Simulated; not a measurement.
TiC (rock salt, space group No. 225), plane-wave PAW PBEsol, all energies at zero smearing, with the estimated change up to a 700 eV cutoff added, with one set of potentials and settings (totals compare only within such a set). Cell of 2 atoms (1 Ti, 1 C): -2722.429 eV.

```json
[
 {"element": "Ti", "reference phase": "P6/mmm, 3 atoms in the cell", "E (eV/atom)": "-2473.9163"},
 {"element": "C", "reference phase": "P6_3/mmc, 4 atoms in the cell", "E (eV/atom)": "-246.6953"}
]
```

Formation energy per atom, worked out: (-2722.429 − 1×(-2473.9163) − 1×(-246.6953))/2 = -0.909 eV/atom (-88 kJ per mol of atoms), at 0 K, without zero-point energy or fitted corrections.

Measured, for comparison: ΔH_f (eV/atom) -0.96 [room temperature; 298 K; as given in Amanda Wang, Ryan Kingsbury, Matthew McDermott et al., Scientific Reports (2021), doi:10.1038/s41598-021-94550-5] against -0.91. The calculation is for a static lattice.

Space group Fm-3m (rock salt). The PBEsol relaxation kept the symmetry of its start; of distortions, only those at the zone centre were tested. The run is not spin-polarised. The references are the lowest solids computed at this level, not always the standard phases.

Potentials: the earlier of the program's two PAW sets. The files were generated under PBE; for other functionals the program regenerates the frozen cores, and for LDA and PBEsol the local potential too.
